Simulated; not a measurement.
System: rock-salt SnTe (cubic form, which distorts at low temperature). Method: PBE0 (plane waves, PAW).

Run with plane-wave cutoff 520 eV, 8×8×8 k mesh, scalar-relativistic PAW data made under PBE.

Computed at the level's own relaxed cell.

```xyz
2
Lattice="0.0000 3.1830 3.1830 3.1830 0.0000 3.1830 3.1830 3.1830 0.0000" Properties=species:S:1:pos:R:3 pbc="T T T"
Sn     0.0000     0.0000     0.0000
Te     3.1830     3.1830     3.1830
```

Problem. Give the elastic tensor (Voigt notation, GPa, ions relaxed, in the Cartesian axes of the cell as printed).

Solution. 
```
  127.3     3.5     3.5     0.0     0.0     0.0
    3.5   127.3     3.5     0.0     0.0     0.0
    3.5     3.5   127.3     0.0     0.0     0.0
    0.0     0.0     0.0    18.4     0.0     0.0
    0.0     0.0     0.0     0.0    18.4     0.0
    0.0     0.0     0.0     0.0     0.0    18.4
```

Measured, for comparison: elastic constant C11 109 GPa, elastic constant C12 2.1 GPa, elastic constant C44 9.69 GPa (temperature not stated, no zero-point or thermal correction; as tabulated in Oses et al. (2018), arXiv:1811.08464). Computed (rounded) less measured: elastic constant C11 +17 %, elastic constant C12 +66 %, elastic constant C44 +90 %.

Note: symmetry holds this phase in the static calculation, where it need not be a minimum; the run passed through a metallic state, so it can have ended on another state than the lowest.

Computed values are for the static lattice.
